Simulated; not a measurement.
**AlBH (doublet): correlated methods under varied settings at scale of all distances = 2.403**

What do other methods and options give for AlBH (doublet) at this geometry, and how long do they take?

Method: the settings change from run to run; program: unnamed code, Gaussian basis.

10 further runs of the same task are left out: 6 that didn't finish, 4 set aside as unsound or not needed.

### 1 The geometry

The geometry derives from a PBE0/def2-TZVP stationary point (not a proven minimum). All distances are scaled together.

3 atoms, charge 0, spin multiplicity 2.

Atoms are counted from 1 here; the program's logs count them from 0.

No contacts short enough for the rule that draws bonds.

Coordinates:

```tsv
atom	x (Å)	y (Å)	z (Å)
B1	0.0000	-0.2210	0.7554
Al2	0.0000	-0.0801	-4.3375
H3	0.0000	0.3012	3.5822
```

### 2 HF/def2-SVPD

Input file in.yaml:

```yaml
crystal:
  periodic: [false, false, false]
  atoms:
    - {symbol: B, position_ang: [0.000000, -0.221033, 0.755351]}
    - {symbol: Al, position_ang: [0.000000, -0.080142, -4.337507]}
    - {symbol: H, position_ang: [0.000000, 0.301175, 3.582156]}
basis:
  gaussian: {orbitals: def2-SVPD}
magnetization: {spin_polarized: true, initial_magnetization: 1}
hamiltonian: {xc: hf}
output: {forces: true, orbitals: {seedname: orbitals}}
```

The run is started by

```console
$ dft run in.yaml --threads 1 --pin off --events-out ev --progress --plain --max-ram 2393MiB
```

The program printed:

```text
Functional definition: HF
  name "HF"
  cite "Fock, Z. Phys. 61, 126 (1930) doi:10.1007/BF01340294"
  parent pbe
  exchange = exact_x
  correlation = 0
490 factors; integrals over basis functions are off by at most 7.1e-4 eV
mean field evaluation 1: about -7255.0029 eV, gradient 8.5e0 eV
mean field evaluation 2: about -7255.0033 eV, gradient 8.5e0 eV
mean field evaluation 4: about -7257.8896 eV, gradient 4.9e0 eV
mean field evaluation 8: about -7259.7275 eV, gradient 8.3e-1 eV
mean field evaluation 16: about -7259.7493 eV, gradient 3.9e-2 eV
mean field evaluation 32: about -7259.8255 eV, gradient 6.5e-2 eV
mean field evaluation 64: about -7259.8051 eV, gradient 4.5e-2 eV
mean field evaluation 96: about -7259.8255 eV, gradient 2.1e-3 eV
mean field evaluation 128: about -7259.8078 eV, gradient 4.8e-2 eV
mean field evaluation 160: about -7259.7876 eV, gradient 3.9e-2 eV
mean field evaluation 192: about -7259.8251 eV, gradient 1.1e-1 eV
mean field evaluation 224: about -7259.7266 eV, gradient 1.2e-1 eV
mean field evaluation 256: about -7259.7561 eV, gradient 9.2e-2 eV
mean field evaluation 288: about -7259.7352 eV, gradient 2.0e-1 eV
mean field evaluation 320: about -7259.7641 eV, gradient 9.9e-2 eV
mean field evaluation 352: about -7259.7733 eV, gradient 9.1e-2 eV
mean field evaluation 384: about -7259.6966 eV, gradient 8.9e-1 eV
mean field evaluation 416: about -7259.7519 eV, gradient 1.5e-1 eV
mean field evaluation 448: about -7259.7318 eV, gradient 1.9e-1 eV
mean field evaluation 480: about -7259.7099 eV, gradient 1.5e-1 eV
mean field evaluation 512: about -7259.7082 eV, gradient 1.4e-1 eV
mean field evaluation 544: about -7259.3977 eV, gradient 3.8e0 eV
mean field evaluation 576: about -7259.6969 eV, gradient 1.4e0 eV
mean field evaluation 608: about -7259.8256 eV, gradient 1.4e-2 eV
mean field evaluation 640: about -7259.7515 eV, gradient 9.9e-2 eV
mean field evaluation 672: about -7259.7794 eV, gradient 1.3e-1 eV
mean field -7259.82561289 eV, -266.7936703873 hartree, gradient 5.4e-6 eV, S^2 1.717220; 11 other end points of the search recorded, 0 dependent functions left out
the calculation of the forces begins
reference -7259.82561289 eV, -266.7936703873 hartree; 10, 9 occupied and 42, 43 virtual orbitals, 490 factors
Total energy: -7259.82561289 eV, -266.7936703873 hartree
Atom 0 at     0.000000    -0.221033     0.755351 Å, force     0.000000     0.024074     0.097411 eV/Å
Atom 1 at     0.000000    -0.080142    -4.337507 Å, force    -0.000000    -0.001398     0.016024 eV/Å
Atom 2 at     0.000000     0.301175     3.582156 Å, force     0.000000    -0.022676    -0.113435 eV/Å
Dipole moment:    -0.000000    -0.011053    -0.015857 e Å
```

Run time: 3.1 s. Hardware: 1 thread of Intel Xeon 6975P-C, shared host.

From the report: ⟨S²⟩ of the determinant 1.717 (pure doublet: 0.75). The determinant is far from a pure spin state, so its energy mixes those of several spin states (harmless only where they are near-degenerate, as at dissociation).

### 3 NEVPT4(SD)(1,4)/6-31G

Input file in.yaml:

```yaml
crystal:
  periodic: [false, false, false]
  atoms:
    - {symbol: B, position_ang: [0.000000, -0.221033, 0.755351]}
    - {symbol: Al, position_ang: [0.000000, -0.080142, -4.337507]}
    - {symbol: H, position_ang: [0.000000, 0.301175, 3.582156]}
basis:
  gaussian: {orbitals: 6-31G}
magnetization: {spin_polarized: false, initial_magnetization: 1}
correlation: {method: fic_nevpt4_sd, electrons: outside_noble_gas, active_space: {window: {electrons: 1, orbitals: 4}}}
```

Same command.

The program printed:

```text
Functional definition: HF
  name "HF"
  cite "Fock, Z. Phys. 61, 126 (1930) doi:10.1007/BF01340294"
  parent pbe
  exchange = exact_x
  correlation = 0
296 factors; integrals over basis functions are off by at most 3.8e-4 eV
mean field evaluation 1: about -7257.4284 eV, gradient 1.3e1 eV
mean field evaluation 2: about -7257.4348 eV, gradient 1.3e1 eV
mean field evaluation 4: about -7259.8898 eV, gradient 1.4e0 eV
mean field evaluation 8: about -7259.9304 eV, gradient 5.5e-1 eV
mean field evaluation 16: about -7259.9352 eV, gradient 6.3e-4 eV
mean field evaluation 32: about -7258.2262 eV, gradient 2.9e-6 eV
mean field evaluation 64: about -7259.9352 eV, gradient 9.2e-6 eV
mean field evaluation 96: about -7259.1745 eV, gradient 1.3e0 eV
mean field evaluation 128: about -7259.9278 eV, gradient 1.5e-1 eV
mean field evaluation 160: about -7259.8490 eV, gradient 2.1e0 eV
mean field evaluation 192: about -7259.9154 eV, gradient 5.0e-4 eV
mean field evaluation 224: about -7259.1661 eV, gradient 7.6e0 eV
mean field -7259.93520578 eV, -266.7976978514 hartree, gradient 2.0e-6 eV, S^2 0.750000; 16 other end points of the search recorded, 0 dependent functions left out
reference -7259.93520578 eV, -266.7976978514 hartree; 10, 9 occupied and 14, 15 virtual orbitals, 296 factors
state -7259.93520578 eV, -266.7976978514 hartree
state -7259.93520578 eV, -266.7976978514 hartree; corrected -7263.71618311 eV, -266.9366462056 hartree
state -7259.35462465 eV, -266.7763618885 hartree
state -7259.35462465 eV, -266.7763618885 hartree; corrected -7263.18736363 eV, -266.9172124483 hartree
state -7259.93520578 eV, -266.7976978514 hartree; corrected -7263.71618311 eV, -266.9366462056 hartree
WARN: 3 active orbitals are nearly empty or full. The corrections depend on them more than the energy does, and are more stable in an active space without them
Total energy: -7263.71618311 eV, -266.9366462056 hartree
```

It took 1.1 s on 1 thread of Intel Xeon 6975P-C, shared host.

From the report: 3 determinants; active occupations 1.00, 0.00, 0.00, 0.00. The report marks this result as in doubt.

### 4 CISD/def2-TZVP

Input file in.yaml:

```yaml
crystal:
  periodic: [false, false, false]
  atoms:
    - {symbol: B, position_ang: [0.000000, -0.221033, 0.755351]}
    - {symbol: Al, position_ang: [0.000000, -0.080142, -4.337507]}
    - {symbol: H, position_ang: [0.000000, 0.301175, 3.582156]}
basis:
  gaussian: {orbitals: def2-TZVP, point_charges: [{charge: 0.50, position_ang: [3.780, 0.707, 0.846]}]}
magnetization: {spin_polarized: false, initial_magnetization: 1}
correlation: {active_space: {ras: {orbitals: [3, 1, 64], electrons: 7, max_holes: 2, max_particles: 2}, fixed_orbitals: true}}
scf: {lower_state_search: full}
```

Launched as before.

The program printed:

```text
Functional definition: HF
  name "HF"
  cite "Fock, Z. Phys. 61, 126 (1930) doi:10.1007/BF01340294"
  parent pbe
  exchange = exact_x
  correlation = 0
464 factors; integrals over basis functions are off by at most 6.6e-4 eV
mean field evaluation 1: about -7258.4885 eV, gradient 1.1e1 eV
mean field evaluation 2: about -7258.4899 eV, gradient 1.1e1 eV
mean field evaluation 4: about -7259.3969 eV, gradient 7.6e0 eV
mean field evaluation 8: about -7260.7044 eV, gradient 2.7e0 eV
mean field evaluation 16: about -7260.8032 eV, gradient 1.3e-1 eV
mean field evaluation 32: about -7260.8576 eV, gradient 1.3e-4 eV
mean field evaluation 64: about -7260.8569 eV, gradient 1.6e-1 eV
mean field evaluation 96: about -7259.9622 eV, gradient 2.1e-1 eV
mean field evaluation 128: about -7259.8518 eV, gradient 2.5e0 eV
mean field evaluation 160: about -7260.8577 eV, gradient 3.5e-2 eV
mean field evaluation 192: about -7260.8032 eV, gradient 1.2e-1 eV
mean field evaluation 224: about -7260.8529 eV, gradient 2.8e-1 eV
mean field evaluation 256: about -7258.8666 eV, gradient 6.7e0 eV
mean field -7260.85757680 eV, -266.8315943615 hartree, gradient 5.1e-6 eV, S^2 0.750000; 17 other end points of the search recorded, 0 dependent functions left out
reference -7260.85757680 eV, -266.8315943615 hartree; 10, 9 occupied and 64, 65 virtual orbitals, 464 factors
state -7265.37729383 eV, -266.9976908985 hartree
Total energy: -7265.37729383 eV, -266.9976908985 hartree
```

Run time: 8.5 s. Hardware: 1 thread of Intel Xeon 6975P-C, shared host; peak memory 0.28 GiB.

From the report: 99,140 determinants.

### 5 NEVPT2(1,10)/def2-mTZVP

Input file in.yaml:

```yaml
crystal:
  periodic: [false, false, false]
  atoms:
    - {symbol: B, position_ang: [0.000000, -0.221033, 0.755351]}
    - {symbol: Al, position_ang: [0.000000, -0.080142, -4.337507]}
    - {symbol: H, position_ang: [0.000000, 0.301175, 3.582156]}
basis:
  gaussian: {orbitals: def2-mTZVP}
magnetization: {spin_polarized: false, initial_magnetization: 1}
correlation: {method: sc_nevpt2, electrons: outside_noble_gas, active_space: {window: {electrons: 1, orbitals: 10}}}
```

Launched as before.

The program printed:

```text
Functional definition: HF
  name "HF"
  cite "Fock, Z. Phys. 61, 126 (1930) doi:10.1007/BF01340294"
  parent pbe
  exchange = exact_x
  correlation = 0
402 factors; integrals over basis functions are off by at most 4.3e-4 eV
mean field evaluation 1: about -7258.2988 eV, gradient 1.1e1 eV
mean field evaluation 2: about -7258.2993 eV, gradient 1.1e1 eV
mean field evaluation 4: about -7259.7405 eV, gradient 3.7e0 eV
mean field evaluation 8: about -7260.8331 eV, gradient 8.4e-1 eV
mean field evaluation 16: about -7260.8718 eV, gradient 3.2e-2 eV
mean field evaluation 32: about -7260.8344 eV, gradient 4.3e-1 eV
mean field evaluation 64: about -7259.5828 eV, gradient 1.4e0 eV
mean field evaluation 96: about -7260.8572 eV, gradient 2.4e-1 eV
mean field evaluation 128: about -7260.8706 eV, gradient 1.5e0 eV
mean field evaluation 160: about -7260.8704 eV, gradient 1.5e0 eV
mean field evaluation 192: about -7260.8716 eV, gradient 1.5e-2 eV
mean field -7260.87181295 eV, -266.8321175301 hartree, gradient 2.1e-6 eV, S^2 0.750000; 16 other end points of the search recorded, 0 dependent functions left out
reference -7260.87181295 eV, -266.8321175301 hartree; 10, 9 occupied and 34, 35 virtual orbitals, 402 factors
state -7260.87181295 eV, -266.8321175301 hartree
state -7260.87181295 eV, -266.8321175301 hartree; corrected -7263.13820892 eV, -266.9154060461 hartree
state -7260.28660649 eV, -266.8106115896 hartree
state -7260.28660649 eV, -266.8106115896 hartree; corrected -7262.70900238 eV, -266.8996329963 hartree
state -7260.87181295 eV, -266.8321175301 hartree; corrected -7263.13820892 eV, -266.9154060461 hartree
WARN: 9 active orbitals are nearly empty or full. The corrections depend on them more than the energy does, and are more stable in an active space without them
Total energy: -7263.13820892 eV, -266.9154060461 hartree
```

Wall time 2.9 s (1 thread of Intel Xeon 6975P-C, shared host).

From the report: 7 determinants; active occupations 1.00, 0.00, 0.00, 0.00, 0.00, 0.00, 0.00, 0.00, 0.00, 0.00. The report marks this result as in doubt.

(Part 1 of 2 ends here.)
